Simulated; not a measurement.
According to PBE (plane waves, PAW), PdS in the tetragonal phase (P4_2/m; Pd on 4j, Pd on 2e, Pd on 2c, S on 8k) relaxes to a = 6.512 Å, c = 6.668 Å. Pd on 4j has 4 nearest neighbours from 2.36 Å (square planar); Pd on 2e has 4 nearest neighbours from 2.37 Å (square planar); Pd on 2c has 4 nearest neighbours from 2.34 Å (square planar). Its formation energy from the elements is -0.38 eV/atom, with no fitted shifts.

Electronic character: no gap, with almost no states at the Fermi level (zero-gap or semimetallic).

Measured, for comparison: gap (eV) 1.56 [optical gap; temperature not stated; as given in Muhammad Ali Ehsan, Huang Nay Ming, Vickie McKee et al., New Journal of Chemistry (2014), doi:10.1039/c4nj00564c] against 0.00 (no spin–orbit coupling); ΔH_f (eV/atom) -0.37 [room temperature; 298 K; as given in Amanda Wang, Ryan Kingsbury, Matthew McDermott et al., Scientific Reports (2021), doi:10.1038/s41598-021-94550-5] against -0.38. The calculation is for a static lattice.

The workflow started from a Materials Project entry (that database holds measured and hypothetical structures alike); the Crystallography Open Database files this formula in space group No. 84, but the cells were not matched. Its standing as an ambient phase is unchecked. The cell was relaxed with PBE under the symmetry of its start; whether a distortion lowers the energy is not shown. The run is not spin-polarised. The references are the lowest solids computed at this level, not always the standard phases. Scalar-relativistic: spin–orbit coupling is off unless named, which matters more the heavier the elements.

Potentials: the earlier of the program's two PAW sets.
